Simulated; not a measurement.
Rock-salt TiN was calculated with LDA (PAW).

Run with plane-wave cutoff 520 eV, 22×22×22 k mesh, Fermi–Dirac smearing 0.05 eV, no spin polarisation, scalar-relativistic PAW data made under PBE.

Pressure at four volumes; x = ln(V/9.075 Å³). One pressure is withheld.

```json
[
 {"V (Å³/atom)": "8.531", "x": "-0.0618", "P (GPa)": "?"},
 {"V (Å³/atom)": "8.712", "x": "-0.0408", "P (GPa)": "14.21"},
 {"V (Å³/atom)": "9.075", "x": "0.0000", "P (GPa)": "-0.01"},
 {"V (Å³/atom)": "9.620", "x": "0.0583", "P (GPa)": "-16.47"}
]
```

**Question.** Pass a parabola P(x) through the three rows shown, estimate the bulk modulus and its pressure derivative near zero pressure, and predict the withheld pressure.

**Answer.** Slopes between the rows: (-0.01 − (14.21))/(0.0000 − (-0.0408)) = -348.53 and (-16.47 − (-0.01))/(0.0583 − (0.0000)) = -282.33 GPa. Their difference over the span 0.0991 is c = 66.20/0.0991 = 668.0 GPa, so P(x) = 14.21 + (-348.53)(x − (-0.0408)) + 668.0 (x − (-0.0408))(x − (0.0000)). At the middle row B = −dP/dx = −[-348.53 + 668.0 × 0.0408] = 321.3 GPa, and B′ = dB/dP = 2c/B = 4.2. At x = -0.0618 the parabola gives 22.40 GPa; the run gives 22.52 GPa. The Birch–Murnaghan fit to the energies at all volumes has B0 = 320 GPa and B′ = 4.2.

Measured, for comparison: bulk modulus 288 GPa (temperature not stated, not corrected to a static lattice; as tabulated in Krasnenko and Brik (2013), arXiv:1306.3139). Computed less measured: bulk modulus +11 %.
